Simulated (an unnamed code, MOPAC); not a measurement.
Species: ethanol, C2H6O (charge 0, singlet). SMILES: CCO
Structure (B3LYP-D3(BJ)/def2-TZVP (unnamed code) minimum search):
```xyz
9

C      1.1718    -0.4079     0.0081
C      0.0038     0.5538    -0.0092
O     -1.1993    -0.2136     0.0022
H     -1.9515     0.3866    -0.0087
H      0.0464     1.2144     0.8659
H      0.0484     1.1848    -0.9058
H      2.1164     0.1393     0.0001
H      1.1395    -1.0312     0.9029
H      1.1415    -1.0607    -0.8654
```
Charge 0, spin multiplicity 1.

PM6 beside other levels, property by property. Terms: UHF or UKS for open shells; LANL2DZ all-electron up to Ne; spin-orbit terms left out; non-relativistic; frozen cores in correlated levels; 6-311+G** with 5d; six Cartesian d functions in 6-31G* and its kin unless marked 5d; no dispersion term unless named. CBS marks a two-point X^-3 extrapolation of the correlation energy; Hartree-Fock from the larger set. The bracket is a focal-point correction in the basis named. Ab initio and DFT rows: single points at B3LYP-D3(BJ) geometries (unnamed code), with unscaled harmonic terms from B3LYP/6-31G* at its own minima, enthalpies of formation by atomisation with measured atoms. Semi-empirical rows: MOPAC heats of formation at their own minima for 298 K, the proton's as measured; dipoles at the shared geometry.

Measured values: Active Thermochemical Tables 1.112 (ions: stationary electron), as tabulated in the package chemicals; Active Thermochemical Tables 1.112 (ions: stationary electron), as tabulated in the package chemicals; G2/97 table in ASE (Curtiss et al.); G2/97 table in ASE (Curtiss et al.), the entry of HO doubted and unchecked; NIST CCCBDB, as tabulated in the package chemicals; they hold spin-orbit and core effects, anharmonicity and other conformers. Coupled cluster (unnamed code) is a level with limits of its own, used here on species with T1 under 0.025 (0.045 for open shells) and stable references: RI-MP2/CBS(cc-pVTZ,cc-pVQZ)+[CCSD(T)-MP2]/cc-pVTZ.

```csv
property,PM6 (MOPAC),PBE/6-31G* (unnamed code),B3LYP/LANL2DZ (unnamed code),B3LYP/6-311+G** (unnamed code),to compare with
"proton affinity at O (heteroatom site), enthalpy at 298 K, to CC[OH2+] (kcal/mol)",190.4,187.9,191.4,186.2,185.9 coupled cluster
"C-O bond dissociation enthalpy at 298 K, to [CH2]C (C2H5) + [OH] (HO) (kcal/mol)",84.2,96.4,81.0,86.8,94.4 measured
size of the dipole moment (D),1.97,1.48,2.03,1.76,1.44 measured
"C-C bond dissociation enthalpy at 298 K, to [CH3] (CH3) + [CH2]O (CH3O) (kcal/mol)",59.1,87.8,79.8,80.0,87.2 measured
enthalpy of formation at 298 K (kcal/mol),-54.9,-64.6,-22.0,-47.0,-56.1 measured
"C-H bond dissociation enthalpy at 298 K, to [CH2]CO + H atom (kcal/mol)",85.6,100.3,101.2,99.7,103.0 coupled cluster
```

As the rows show:
- proton affinity at O (heteroatom site), enthalpy at 298 K, to CC[OH2+]: PM6 lies 4.5 kcal/mol above coupled cluster.
- C-O bond dissociation enthalpy at 298 K, to [CH2]C (C2H5) + [OH] (HO): PM6 lies 10.2 kcal/mol below the measured value.
- size of the dipole moment: PM6 lies 0.53 D above the measured value.
- C-C bond dissociation enthalpy at 298 K, to [CH3] (CH3) + [CH2]O (CH3O): PM6 lies 28.1 kcal/mol below the measured value.
- enthalpy of formation at 298 K: PM6 lies 1.2 kcal/mol above the measured value.
- C-H bond dissociation enthalpy at 298 K, to [CH2]CO + H atom: PM6 lies 17.4 kcal/mol below coupled cluster.

The properties are those with a value to compare with, at most eight drawn at random. No case is left out for the size of its miss. Left out are saddle points of the reference geometry, anions that the best level run finds unbound, excited spin states, species near biochemistry, cases with under five habitual levels, runs that failed or whose electronic state is in doubt, and table entries that another table contradicts.
